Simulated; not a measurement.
Where PBE misses the cohesive energy: 12 values for a set of halides

PBE was set against 12 reference values (rock-salt AgCl, fluorite BaF2, fluorite CaF2, fluorite CdF2, CsCl-type CsCl, zinc-blende CuCl, rock-salt KF, rock-salt LiCl, rutile MgF2, rock-salt RbCl, fluorite SrCl2, rutile ZnF2), measured values corrected to a static lattice. Its mean error is -0.20 eV/atom and its mean absolute error 0.20 eV/atom (median 0.22 eV/atom); 5 of 12 lie within 0.2 eV/atom, and the value is too low in 12 of 12 cases.

All rows, largest deviation first (by eV/atom; values in eV/atom; a dash: no usable value at that level):

| solid | reference | PBE | PBE error (eV/atom) | in % | HSE06 | PBE0 | r²SCAN |
|---|---|---|---|---|---|---|---|
| rock-salt AgCl | 2.78 | 2.43 | -0.35 | -13 | 2.44 | 2.44 | 2.73 |
| CsCl-type CsCl | 3.33 | 3.03 | -0.30 | -9 | 3.05 | 3.06 | 3.24 |
| fluorite SrCl2 | 4.28 | 4.03 | -0.25 | -6 | 4.07 | 4.08 | 4.32 |
| rock-salt RbCl | 3.32 | 3.09 | -0.23 | -7 | 3.10 | 3.10 | – |
| rutile ZnF2 | 3.66 | 3.44 | -0.22 | -6 | 3.41 | – | 3.67 |
| rock-salt LiCl | 3.59 | 3.37 | -0.22 | -6 | 3.38 | – | 3.51 |
| zinc-blende CuCl | 3.1 | 2.88 | -0.22 | -7 | 2.85 | 2.85 | – |
| fluorite CdF2 | 3.37 | 3.20 | -0.17 | -5 | 3.13 | 3.13 | 3.44 |
| rutile MgF2 | 4.96 | 4.79 | -0.17 | -3 | 4.72 | – | 4.99 |
| rock-salt KF | 3.85 | 3.73 | -0.12 | -3 | 3.60 | 3.60 | 3.79 |
| fluorite CaF2 | 5.43 | 5.33 | -0.10 | -2 | 5.20 | 5.21 | 5.53 |
| fluorite BaF2 | 5.36 | 5.29 | -0.07 | -1 | 5.15 | 5.16 | 5.45 |

All these references are brought to a static lattice.

Spin–orbit coupling is left out, also for the solids with elements from indium on (fluorite BaF2, CsCl-type CsCl); its size isn't shown.

Differences are worked out from unrounded values.

Programs: an electronic-structure code.

The program's runs of these crystals have no spin polarisation.

Free atoms are spin-polarised, in the lowest state found; at levels without +SOC their spin–orbit coupling is left out. Each level is taken at its own relaxed cell. The program's density-functional and Hartree–Fock values are scalar-relativistic unless marked +SOC, with PAW data made under PBE.

Not in this set, of the halides with a reference value in our tables and a result at some level: 10 for the spin–orbit terms of free Br, In, Sn, Te, I and atoms past barium, a cut that leaves lighter open-shell atoms' terms in the errors; 4 for another kind of cell or another program; 2 for sources at odds. These can be a level's best or worst cases. At least 7 more with a reference value are held back for tests. Solids without a released value at any level aren't counted. Layered and molecular crystals are counted apart.

References as tabulated in Doll and Stoll (1998), arXiv:cond-mat/9801031; Mejia-Rodriguez and Trickey (2018), arXiv:1807.09216; Doll and Stoll (1997), arXiv:cond-mat/9707218. Worked out here from the CRC Handbook's enthalpies at 298 K, with a Debye model for the thermal and zero-point parts: AgCl, CsCl, SrCl2, ZnF2, CuCl, CdF2, MgF2, CaF2, BaF2.
